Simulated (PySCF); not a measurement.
# C₃H₄: fields and orbitals, part 3 of 3

Aim: take C₃H₄ and compute its lowest excited states, see where an electron leaves and enters and analyse its density (charges, bond critical points, surface potential).

PySCF 2.14.0; Gaussian basis, gas phase.

## Step 5: Density, bond paths and surface potential (B3LYP/def2-tzvp)

Input file input.py:

```python
import numpy as np
from pyscf import gto, scf, dft
from pyscf.scf import atom_ks, atom_hf
from scipy.linalg import block_diag

def solve(mol, dm0=None, hcore=None):
    mf = (dft.UKS if mol.spin else dft.RKS)(mol, xc='b3lyp')
    mf.grids.level = 3
    mf = mf.density_fit(auxbasis='def2-universal-jkfit')
    mf.conv_tol, mf.max_cycle = 1e-8, 80
    if hcore is not None:
        mf.get_hcore = lambda *args: hcore
    mf.kernel(dm0)
    if not mf.converged:
        mf = mf.newton().run(mf.mo_coeff, mf.mo_occ, max_cycle=30)
    assert mf.converged, 'SCF not converged'
    return mf

mol = gto.M(atom='''
C     -1.29347     0.00011    -0.00009
C     -0.00002    -0.00029     0.00018
C      1.29348     0.00010    -0.00009
H     -1.86083     0.64814     0.64839
H     -1.86083    -0.64794    -0.64842
H      1.86085    -0.64848     0.64783
H      1.86084     0.64872    -0.64786
''', basis='def2-tzvp', charge=0, spin=0, verbose=4)
mf = solve(mol)
mf.analyze()
# spherically averaged free atoms, for the promolecule
atm = atom_ks.get_atm_nrks(mol, xc='b3lyp')
pro = block_diag(*[(atm[a[0]][2] * atm[a[0]][3]) @ atm[a[0]][2].T for a in mol._atom])
np.savez('result.npz', e=mf.e_tot, c=mf.mo_coeff, occ=mf.mo_occ, eps=mf.mo_energy, pro=pro, dip=mf.dip_moment(verbose=0), s2=mf.spin_square()[0])
```

On the command line:

```console
$ OMP_NUM_THREADS=1 python input.py
```

What it wrote:

```text
[ENV] PYSCF_TMPDIR <dir>
[ENV] PYSCF_MAX_MEMORY 1375
[INPUT] verbose = 4
[INPUT] num. atoms = 7
[INPUT] num. electrons = 22
[INPUT] charge = 0
[INPUT] spin (= nelec alpha-beta = 2S) = 0
[INPUT] symmetry False subgroup None
[INPUT] Mole.unit = angstrom
[INPUT] Symbol           X                Y                Z      unit          X                Y                Z       unit  Magmom
[INPUT]  1 C     -1.293470000000   0.000110000000  -0.000090000000 AA   -2.444304050341   0.000207869874  -0.000170075351 Bohr   0.0
[INPUT]  2 C     -0.000020000000  -0.000290000000   0.000180000000 AA   -0.000037794522  -0.000548020576   0.000340150702 Bohr   0.0
[INPUT]  3 C      1.293480000000   0.000100000000  -0.000090000000 AA    2.444322947602   0.000188972612  -0.000170075351 Bohr   0.0
[INPUT]  4 H     -1.860830000000   0.648140000000   0.648390000000 AA   -3.516459064374   1.224807090376   1.225279521907 Bohr   0.0
[INPUT]  5 H     -1.860830000000  -0.647940000000  -0.648420000000 AA   -3.516459064374  -1.224429145151  -1.225336213690 Bohr   0.0
[INPUT]  6 H      1.860850000000  -0.648480000000   0.647830000000 AA    3.516496858897  -1.225449597258   1.224221275277 Bohr   0.0
[INPUT]  7 H      1.860840000000   0.648720000000  -0.647860000000 AA    3.516477961636   1.225903131528  -1.224277967061 Bohr   0.0

nuclear repulsion = 59.7035272177924
number of shells = 49
number of NR pGTOs = 170
number of NR cGTOs = 117
basis = def2-tzvp
ecp = {}

******** <class 'pyscf.df.df_jk.DFRKS'> ********
method = DFRKS
initial guess = minao
damping factor = 0
level_shift factor = 0
DIIS = <class 'pyscf.scf.diis.CDIIS'>
diis_start_cycle = 1
diis_space = 8
diis_damp = 0
SCF conv_tol = 1e-08
SCF conv_tol_grad = None
SCF max_cycles = 80
direct_scf = False
XC library pyscf.dft.libxc version 7.0.0
    S. Lehtola, C. Steigemann, M. J.T. Oliveira, and M. A.L. Marques.,  SoftwareX 7, 1–5 (2018)
XC functionals = b3lyp
    P. J. Stephens, F. J. Devlin, C. F. Chabalowski, and M. J. Frisch.,  J. Phys. Chem. 98, 11623 (1994)
radial grids:
    Treutler-Ahlrichs [JCP 102, 346 (1995); DOI:10.1063/1.469408] (M4) radial grids

becke partition: Becke, JCP 88, 2547 (1988); DOI:10.1063/1.454033
pruning grids: <function nwchem_prune at 0x7a490d785ee0>
grids dens level: 3
symmetrized grids: False
atomic radii adjust function: <function treutler_atomic_radii_adjust at 0x7a490d7863e0>
small_rho_cutoff = 0
Set gradient conv threshold to 0.0001
Initial guess from minao.
tot grids = 81592
******** <class 'pyscf.df.df.DF'> ********
auxbasis = def2-universal-jkfit
init E= -116.953482221492
  HOMO = -0.312821833657709  LUMO = -0.0681679953465429  gap/eV = 6.65737
cycle= 1 E= -116.676879089367  delta_E= 0.277  |g|= 0.339  |ddm|=    2
  HOMO = -0.21911827599061  LUMO = 0.0476389296044407  gap/eV = 7.25883
cycle= 2 E= -116.675612096206  delta_E= 0.00127  |g|= 0.347  |ddm|= 0.536
  HOMO = -0.277615785789963  LUMO = 0.00198694553479397  gap/eV = 7.60838
cycle= 3 E= -116.708084329452  delta_E= -0.0325  |g|= 0.0124  |ddm|= 0.288
  HOMO = -0.275279720885363  LUMO = 0.00455614758234662  gap/eV = 7.61472
cycle= 4 E= -116.708038923179  delta_E= 4.54e-05  |g|= 0.0188  |ddm|= 0.0168
  HOMO = -0.276183842176559  LUMO = 0.00364465994882172  gap/eV = 7.61452
cycle= 5 E= -116.708126031356  delta_E= -8.71e-05  |g|= 0.000693  |ddm|= 0.0113
  HOMO = -0.276223963112539  LUMO = 0.00362536730917352  gap/eV = 7.61509
cycle= 6 E= -116.70812614286  delta_E= -1.12e-07  |g|= 7.89e-05  |ddm|= 0.000547
  HOMO = -0.276218527599062  LUMO = 0.00363259748083647  gap/eV = 7.61514
cycle= 7 E= -116.708126144088  delta_E= -1.23e-09  |g|= 2.05e-05  |ddm|= 7.26e-05
  HOMO = -0.276216793946057  LUMO = 0.00363450704670152  gap/eV = 7.61514
Extra cycle  E= -116.708126143894  delta_E= 1.94e-10  |g|= 3.46e-05  |ddm|= 3.48e-05
converged SCF energy = -116.708126143894
**** SCF Summaries ****
Total Energy =                        -116.708126143894361
Nuclear Repulsion Energy =              59.703527217792420
One-electron Energy =                 -273.479641038041621
Two-electron Energy =                   97.067987676354861
Two-electron Coulomb Energy =          114.803454184218893
DFT Exchange-Correlation Energy =      -17.735466507864032
HOMO-LUMO gap [eV] =                     7.615141779513166
**** MO energy ****
MO #1   energy= -10.1950296052047  occ= 2
MO #2   energy= -10.1768074881085  occ= 2
MO #3   energy= -10.1767816673362  occ= 2
MO #4   energy= -0.799416422332033 occ= 2
MO #5   energy= -0.712441739290945 occ= 2
MO #6   energy= -0.530301339023396 occ= 2
MO #7   energy= -0.46341699948073  occ= 2
MO #8   energy= -0.450386742853515 occ= 2
MO #9   energy= -0.450373521347503 occ= 2
MO #10  energy= -0.276252974363838 occ= 2
MO #11  energy= -0.276216793946057 occ= 2
MO #12  energy= 0.00363450704670152 occ= 0
MO #13  energy= 0.00367474705850665 occ= 0
MO #14  energy= 0.0614632179579161 occ= 0
MO #15  energy= 0.0811654668752966 occ= 0
MO #16  energy= 0.126725221533371  occ= 0
MO #17  energy= 0.126728197383292  occ= 0
MO #18  energy= 0.153282393064202  occ= 0
MO #19  energy= 0.184052132667418  occ= 0
MO #20  energy= 0.209413702742862  occ= 0
MO #21  energy= 0.216087406384508  occ= 0
MO #22  energy= 0.218953260751847  occ= 0
MO #23  energy= 0.218964231259318  occ= 0
MO #24  energy= 0.336059675181665  occ= 0
MO #25  energy= 0.339667344738085  occ= 0
MO #26  energy= 0.339685572245466  occ= 0
MO #27  energy= 0.443259370932322  occ= 0
MO #28  energy= 0.443301562754641  occ= 0
MO #29  energy= 0.449649964229685  occ= 0
MO #30  energy= 0.454036950650821  occ= 0
MO #31  energy= 0.48280226035004   occ= 0
MO #32  energy= 0.482824980917496  occ= 0
MO #33  energy= 0.51923493380333   occ= 0
MO #34  energy= 0.521964448097857  occ= 0
MO #35  energy= 0.545868501779591  occ= 0
MO #36  energy= 0.638570121154341  occ= 0
MO #37  energy= 0.668810776989751  occ= 0
MO #38  energy= 0.76590486737873   occ= 0
MO #39  energy= 0.841706041569203  occ= 0
MO #40  energy= 0.8807487281834    occ= 0
MO #41  energy= 0.880789385067423  occ= 0
MO #42  energy= 0.919413947243789  occ= 0
MO #43  energy= 0.924206409263103  occ= 0
MO #44  energy= 1.05842425212141   occ= 0
MO #45  energy= 1.05842640729598   occ= 0
MO #46  energy= 1.11280994402172   occ= 0
MO #47  energy= 1.18013193608667   occ= 0
MO #48  energy= 1.23453847049275   occ= 0
MO #49  energy= 1.36143570384097   occ= 0
MO #50  energy= 1.36144383578871   occ= 0
MO #51  energy= 1.43369010977635   occ= 0
MO #52  energy= 1.43370251548007   occ= 0
MO #53  energy= 1.49490125676947   occ= 0
MO #54  energy= 1.53988979840559   occ= 0
MO #55  energy= 1.57920238127009   occ= 0
MO #56  energy= 1.57921102686968   occ= 0
MO #57  energy= 1.62871498842263   occ= 0
MO #58  energy= 1.62872173688632   occ= 0
MO #59  energy= 1.6621115684537    occ= 0
MO #60  energy= 1.80801698125704   occ= 0
MO #61  energy= 1.82041514703018   occ= 0
MO #62  energy= 1.82041716877556   occ= 0
MO #63  energy= 1.83963301500344   occ= 0
MO #64  energy= 1.92354229214136   occ= 0
MO #65  energy= 2.08521901657341   occ= 0
MO #66  energy= 2.12918392869962   occ= 0
MO #67  energy= 2.14999600422709   occ= 0
...
pop of  1 C 2py           0.93500
pop of  1 C 2pz           0.93505
pop of  1 C 3px           0.00555
pop of  1 C 3py           0.00362
pop of  1 C 3pz           0.00362
pop of  1 C 4px           0.00087
pop of  1 C 4py           0.00032
pop of  1 C 4pz           0.00032
pop of  1 C 3dxy          0.00070
pop of  1 C 3dyz          0.00002
pop of  1 C 3dz^2         0.00078
pop of  1 C 3dxz          0.00070
pop of  1 C 3dx2-y2       0.00235
pop of  1 C 4dxy          0.00037
pop of  1 C 4dyz          0.00000
pop of  1 C 4dz^2         0.00002
pop of  1 C 4dxz          0.00037
pop of  1 C 4dx2-y2       0.00007
pop of  1 C 4f-3          0.00042
pop of  1 C 4f-2          0.00003
pop of  1 C 4f-1          0.00003
pop of  1 C 4f+0          0.00016
pop of  1 C 4f+1          0.00140
pop of  1 C 4f+2          0.00028
pop of  1 C 4f+3          0.00233
pop of  2 C 1s            1.99988
pop of  2 C 2s            0.98861
pop of  2 C 3s            0.00448
pop of  2 C 4s            0.00099
pop of  2 C 5s            0.00012
pop of  2 C 2px           1.07610
pop of  2 C 2py           1.10635
pop of  2 C 2pz           1.10632
pop of  2 C 3px           0.00692
pop of  2 C 3py           0.00374
pop of  2 C 3pz           0.00374
pop of  2 C 4px           0.00195
pop of  2 C 4py           0.00046
pop of  2 C 4pz           0.00046
pop of  2 C 3dxy          0.00063
pop of  2 C 3dyz          0.00201
pop of  2 C 3dz^2         0.00081
pop of  2 C 3dxz          0.00063
pop of  2 C 3dx2-y2       0.00241
pop of  2 C 4dxy          0.00028
pop of  2 C 4dyz          0.00003
pop of  2 C 4dz^2         0.00001
pop of  2 C 4dxz          0.00028
pop of  2 C 4dx2-y2       0.00002
pop of  2 C 4f-3          0.00030
pop of  2 C 4f-2          0.00081
pop of  2 C 4f-1          0.00022
pop of  2 C 4f+0          0.00036
pop of  2 C 4f+1          0.00039
pop of  2 C 4f+2          0.00016
pop of  2 C 4f+3          0.00066
pop of  3 H 1s            0.84857
pop of  3 H 2s            0.00574
pop of  3 H 3s            0.00309
pop of  3 H 2px           0.00027
pop of  3 H 2py           0.00039
pop of  3 H 2pz           0.00039
pop of  4 H 1s            0.84856
pop of  4 H 2s            0.00575
pop of  4 H 3s            0.00309
pop of  4 H 2px           0.00027
pop of  4 H 2py           0.00039
pop of  4 H 2pz           0.00039
pop of  5 H 1s            0.84858
pop of  5 H 2s            0.00574
pop of  5 H 3s            0.00309
pop of  5 H 2px           0.00027
pop of  5 H 2py           0.00039
pop of  5 H 2pz           0.00039
pop of  6 H 1s            0.84854
pop of  6 H 2s            0.00575
pop of  6 H 3s            0.00309
pop of  6 H 2px           0.00027
pop of  6 H 2py           0.00039
pop of  6 H 2pz           0.00039
 ** Mulliken atomic charges  **
charge of    0C =     -0.31009
charge of    1C =      0.05401
charge of    2C =     -0.31010
charge of    3H =      0.14154
charge of    4H =      0.14155
charge of    5H =      0.14153
charge of    6H =      0.14156
Dipole moment(X, Y, Z, Debye): -0.00012,  0.00030, -0.00005
Spherically averaged atomic KS for {'C', 'H'}

******** <class 'pyscf.scf.atom_ks.AtomSphAverageRKS'> ********
method = AtomSphAverageRKS
initial guess = vsap
damping factor = 0
level_shift factor = 0
diis_start_cycle = 1
diis_space = 12
SCF conv_tol = 1e-09
SCF conv_tol_grad = None
SCF max_cycles = 50
direct_scf = True
direct_scf_tol = 1e-13
XC library pyscf.dft.libxc version 7.0.0
    S. Lehtola, C. Steigemann, M. J.T. Oliveira, and M. A.L. Marques.,  SoftwareX 7, 1–5 (2018)
XC functionals = b3lyp
    P. J. Stephens, F. J. Devlin, C. F. Chabalowski, and M. J. Frisch.,  J. Phys. Chem. 98, 11623 (1994)
radial grids:
    Treutler-Ahlrichs [JCP 102, 346 (1995); DOI:10.1063/1.469408] (M4) radial grids

becke partition: Becke, JCP 88, 2547 (1988); DOI:10.1063/1.454033
pruning grids: <function nwchem_prune at 0x7a490d785ee0>
grids dens level: 3
symmetrized grids: False
atomic radii adjust function: <function treutler_atomic_radii_adjust at 0x7a490d7863e0>
User specified grid scheme (100, 434)
small_rho_cutoff = 0
Set gradient conv threshold to 3.16228e-05
tot grids = 24752
init E= 21.9984405666555
cycle= 1 E= 21.9724457952911  delta_E= -0.026  |g|=    0  |ddm|= 0.601
cycle= 2 E= 21.9638219548873  delta_E= -0.00862  |g|=    0  |ddm|= 0.353
cycle= 3 E= 21.9525963096165  delta_E= -0.0112  |g|=    0  |ddm|= 0.179
cycle= 4 E= 21.9524421522773  delta_E= -0.000154  |g|=    0  |ddm|= 0.0459
cycle= 5 E= 21.9522614962597  delta_E= -0.000181  |g|=    0  |ddm|= 0.0229
cycle= 6 E= 21.9522588224997  delta_E= -2.67e-06  |g|=    0  |ddm|= 0.00599
cycle= 7 E= 21.9522557330881  delta_E= -3.09e-06  |g|=    0  |ddm|= 0.00299
cycle= 8 E= 21.9522556869205  delta_E= -4.62e-08  |g|=    0  |ddm|= 0.000786
cycle= 9 E= 21.9522556336841  delta_E= -5.32e-08  |g|=    0  |ddm|= 0.000393
cycle= 10 E= 21.9522556328871  delta_E= -7.97e-10  |g|=    0  |ddm|= 0.000103
Extra cycle  E= 21.9522556324539  delta_E= -4.33e-10  |g|=    0  |ddm|= 7.61e-05
Atomic HF for atom  C  converged. SCF energy = 21.9522556324539

******** <class 'pyscf.scf.atom_ks.AtomSphAverageRKS'> ********
method = AtomSphAverageRKS
initial guess = vsap
damping factor = 0
level_shift factor = 0
diis_start_cycle = 1
diis_space = 12
SCF conv_tol = 1e-09
SCF conv_tol_grad = None
SCF max_cycles = 50
direct_scf = True
direct_scf_tol = 1e-13
XC library pyscf.dft.libxc version 7.0.0
    S. Lehtola, C. Steigemann, M. J.T. Oliveira, and M. A.L. Marques.,  SoftwareX 7, 1–5 (2018)
XC functionals = b3lyp
    P. J. Stephens, F. J. Devlin, C. F. Chabalowski, and M. J. Frisch.,  J. Phys. Chem. 98, 11623 (1994)
radial grids:
    Treutler-Ahlrichs [JCP 102, 346 (1995); DOI:10.1063/1.469408] (M4) radial grids

becke partition: Becke, JCP 88, 2547 (1988); DOI:10.1063/1.454033
pruning grids: <function nwchem_prune at 0x7a490d785ee0>
grids dens level: 3
symmetrized grids: False
atomic radii adjust function: <function treutler_atomic_radii_adjust at 0x7a490d7863e0>
User specified grid scheme (100, 434)
small_rho_cutoff = 0
Set gradient conv threshold to 3.16228e-05
tot grids = 26240
init E= 59.2679630902114
cycle= 1 E= 59.2562747811803  delta_E= -0.0117  |g|=    0  |ddm|= 0.295
cycle= 2 E= 59.2560725585494  delta_E= -0.000202  |g|=    0  |ddm|= 0.0348
cycle= 3 E= 59.2560685390003  delta_E= -4.02e-06  |g|=    0  |ddm|= 0.00499
cycle= 4 E= 59.2560684602273  delta_E= -7.88e-08  |g|=    0  |ddm|= 0.000696
cycle= 5 E= 59.2560684586805  delta_E= -1.55e-09  |g|=    0  |ddm|= 9.76e-05
cycle= 6 E= 59.2560684586551  delta_E= -2.54e-11  |g|=    0  |ddm|= 6.89e-06
Extra cycle  E= 59.2560684586496  delta_E= -5.5e-12  |g|=    0  |ddm|= 5.82e-06
Atomic HF for atom  H  converged. SCF energy = 59.2560684586496
```

Wall time 5.5 s (1 thread of Intel Xeon 6975P-C (Granite Rapids), shared host); peak memory 0.44 GiB.

## Step 6: Post-processing

Deformation density: the molecule less spherical free atoms.

C1–C2 and C2–C3: +0.78 e/Å³ at the bond critical point (bond length 1.29 Å, Mayer order 2.0). C3–H7 and C3–H6: +0.74 e/Å³ at the bond critical point (bond length 1.08 Å, Mayer order 0.9). In all, 1.6 electrons are displaced relative to the promolecule.

The highest Hirshfeld charge is on H4, H5, H6 and H7 (+0.06 e), the lowest on C1 and C3 (−0.11 e).

```csv
atom,charge (e)
C1,−0.11
C2,+0.01
C3,−0.11
H4,+0.06
H5,+0.06
H6,+0.06
H7,+0.06
```

Topology of the density (QTAIM).

7 nuclei, 6 bond, 0 ring and 0 cage critical points: 7 − 6 + 0 − 0 = 1, as the Poincaré–Hopf relation requires.

```tsv
bond	length (Å)	ρ (a.u.)	∇²ρ (a.u.)	ε	H (a.u.)
C1–C2 (×2)	1.293	0.369	−1.18	0.36	−0.480
C1–H5 (×4)	1.078	0.285	−1.01	0.02	−0.293
```

Shared-shell (covalent): ρ = 0.369, ∇²ρ = −1.18, H = −0.480 a.u. Its ellipticity of 0.36 shows that the density isn't cylindrical about the bond, as in a π bond or a strained ring.

On the 0.001 a.u. surface of the density.

Highest: 0.67 V, 1.3 Å from H7, and at symmetry-equivalent points. Lowest: −0.53 V, off the C2–C3 bond (2.1 to 2.3 Å from its atoms), and at symmetry-equivalent points.

## Step 7: What came out

What follows sums up all 3 parts.

| quantity | value |
| --- | --- |
| lowest singlet excitation (PBE0/6-31+g*) | 6.01 eV |
| dipole moment (B3LYP/def2-tzvp) | 0.00 D |
| HOMO, LUMO (B3LYP/def2-tzvp) | -7.52, 0.10 eV |

In words: At B3LYP/def2-tzvp: The highest Hirshfeld charge is on H4, H5, H6 and H7 (+0.06 e), the lowest on C1 and C3 (−0.11 e). All values hold at the given geometry, in the gas phase.
